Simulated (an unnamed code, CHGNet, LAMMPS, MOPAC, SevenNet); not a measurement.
# Elastic constant C44 of rock-salt PbS: levels of theory against measurement

Reference value: 17.1 GPa (measured, temperature not stated, not corrected to a static lattice; as tabulated in Oses et al. (2018), arXiv:1811.08464).

```tsv
level (code)	value (GPa)	cell (Å³/atom)	difference (%)
ionic model fan2014 (rigid ions, LAMMPS)	16.2	26.19	-5.3
PM6 semi-empirical Hartree-Fock (MOPAC)	23.7	20.82	+39
CHGNet-r²SCAN	4.99	26.69	-71
SevenNet-0	13.8	27.14	-19.3
SevenNet-l3i5	15.9	27.12	-7.0
LDA (unnamed code)	20.4	24.97	+19.3
PBE (unnamed code)	20.1	27.12	+17.5
PBEsol (unnamed code)	19.9	25.71	+16.4
r²SCAN (unnamed code)	20.6	26.66	+20
```

The reference's temperature isn't stated, so close values are not ranked against it. Off by more than 25 %, or 35 % on the side where a correction would as a rule narrow the miss (bounds picked here): CHGNet-r²SCAN (-71 %), PM6 semi-empirical Hartree-Fock (MOPAC) (+39 %).

The measured value isn't corrected to a static lattice, so vibrations enter the comparison. A static lattice is as a rule stiffer than a warm one, by over a tenth in soft solids.  Density-functional levels without +SOC have no spin–orbit coupling. PM6 semi-empirical Hartree-Fock (MOPAC): the relaxed volume lies over a fifth from the starting cell. PM6 semi-empirical Hartree-Fock (MOPAC): the method was fitted mainly to molecules. PM6 semi-empirical Hartree-Fock (MOPAC): the run uses a supercell at the zone centre in place of a k mesh. LDA: the solid has no gap at this level, which affects its response. Each level is taken at its own relaxed cell. Cutoffs and k meshes differ between the levels. The unnamed code's density-functional and Hartree–Fock values are scalar-relativistic unless marked +SOC, with PAW data made under PBE.

Empirical potentials (ionic model fan2014) are fitted to chosen data: where that held the value shown, agreement is built in, and what lay outside the fit can be far off. Machine-learned potentials (CHGNet-r²SCAN, SevenNet-0, SevenNet-l3i5) are trained on DFT data: a solid inside that data is no test of them.

Differences are worked out from the printed values.

The unnamed code is a first-principles code.
